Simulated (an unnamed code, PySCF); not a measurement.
System: C$_{4}$H$_{6}$, charge 0, singlet. C4H6 (SMILES C=C1CC1).
B3LYP-D3(BJ)/def2-TZVP minimum from the unnamed code:
```xyz
10

C     -0.0001    -0.0010     0.3152
C     -0.0109    -0.7656    -0.9306
C      0.0114     0.7712    -0.9260
C     -0.0005    -0.0049     1.6307
H     -0.9288    -1.2554    -1.2350
H      0.8927    -1.2818    -1.2345
H      0.9296     1.2628    -1.2268
H     -0.8919     1.2893    -1.2273
H     -0.0141    -0.9321     2.1913
H      0.0127     0.9188     2.1969
```
Charge 0, spin multiplicity 1.

Total energies in hartree (unnamed code). Radicals and triplets start from unrestricted determinants; spin-orbit coupling is neglected. Correlated methods leave the cores frozen. No relativity. Where a partner has so few electrons that a lower coupled-cluster level is exact, that level stands in.

```csv
species,HF/cc-pVTZ,CCSD(T)/cc-pVTZ,HF/cc-pVQZ,CCSD(T)/cc-pVQZ,CCSD(T)/cc-pVDZ,CCSDT(Q)/cc-pVDZ
1: C4H6 (SMILES C=C1CC1),-154.94257,-155.66408,-154.95237,-155.70902,-155.50357,-155.50574
2: C (triplet),-37.69157,-37.78076,-37.69331,-37.78654,-37.76038,-37.76071
3: H (doublet),-0.49981,-0.49981,-0.49995,-0.49995,-0.49928,-0.49928
```

Problem. Work out the enthalpy of formation at 298 K (by atomisation, with ideal-gas terms from PySCF's Hessian at B3LYP-D3(BJ)/def2-TZVP and the atoms' measured values of the G2/97 table; no spin-orbit terms) in kcal/mol: take Hartree-Fock from cc-pVQZ, extrapolate the CCSD(T) correlation energy as X^-3 (X = 3, 4), and add CCSDT(Q) - CCSD(T) in cc-pVDZ. The further terms named in the bracket sum to +1.65611 hartree. 1 hartree = 627.51 kcal/mol.

Solution. 
Species 1: correlation (64·(-0.75665) - 27·(-0.72151))/37 = -0.78229; step -0.00217; E1 = -154.95237 + (-0.78229) + (-0.00217) = -155.73683
Species 2: correlation (64·(-0.09323) - 27·(-0.08919))/37 = -0.09618; step -0.00033; E2 = -37.69331 + (-0.09618) + (-0.00033) = -37.78982
Species 3: correlation (64·(0.00000) - 27·(0.00000))/37 = 0.00000; step +0.00000; E3 = -0.49995 + (0.00000) + (+0.00000) = -0.49995
+1·E1 -4·E2 -6·E3 +1.65611 = 0.07826 hartree = 49.1 kcal/mol. Measured: 47.9 kcal/mol, 200.4 kJ/mol (G2/97 table in ASE (Curtiss et al.)); atomic spin-orbit terms, which the calculations lack, would raise the computed values. The composite differs from it by +1.2 kcal/mol; core, relativistic and spin-orbit terms are not in it.
